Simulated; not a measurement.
With DFT-r²SCAN+D4 with PAW potentials, HfS2 in the CdI2 type structure (P-3m1) relaxes to a = 3.637 Å, c = 5.963 Å. Hf has 6 nearest neighbours from 2.54 Å (octahedral); S has 3 nearest neighbours from 2.54 Å (trigonal pyramidal). Its formation energy from the elements is -1.82 eV/atom, with no fitted shifts.

The Kohn–Sham gap is 1.43 eV (indirect). The valence maximum lies on the K–Γ line, 82 % of the way from K and the conduction minimum at L (3 equivalent valleys). HSE06 on the same cell gives 1.94 eV. Gap from r²SCAN+D4 with spin–orbit coupling: 1.42 eV. The electron mass is 0.27, 1.2, 3.0 mₑ (principal values). The hole mass is 0.35, 1.3, 27 mₑ (principal values).

The bulk modulus is 23.2 GPa. The relaxed-ion elastic constants in GPa are C11 = 149, C12 = 27.4, C13 = 6.0, C14 = -2.2, C33 = 28.5, C44 = 7.8. The elastic constants imply a Debye temperature near 236 K. Perturbation theory gives ε∞ = 8.66 (xx = yy), 4.55 (zz). Letting the ions move raises it to ε0 = 35.2 (xx = yy), 5.11 (zz). Born charges are Hf +4.95, S -2.48 e. The phonon dispersion is stable (no imaginary branch). Without the LO–TO term the highest mode at Γ lies at 333 cm^-1. Bader charges are Hf +2.25, S -1.12 e.

Measured, for comparison: gap (eV) 1.80 [fundamental, indirect; temperature not stated; as given in Miłosz Rybak, Tomasz Woźniak, Magdalena Birowska et al., Nanomaterials (2022), arXiv:2210.12074] against 1.43 (1.42 with spin–orbit coupling); HSE06 1.94; a (Å) 3.635 [temperature not stated; as given in Torbjörn Björkman, The Journal of Chemical Physics (2014), arXiv:1406.2436] against 3.637; c (Å) 5.830 [temperature not stated; as given in Torbjörn Björkman, The Journal of Chemical Physics (2014), arXiv:1406.2436] against 5.963. The calculation is for a static lattice.

The r²SCAN+D4 relaxation kept the symmetry of its start. No spin polarisation was allowed. The references are the lowest solids computed at this level, not always the standard phases. Scalar-relativistic: spin–orbit coupling is off unless named, which matters more the heavier the elements.

Potentials: the later of the program's two PAW sets.
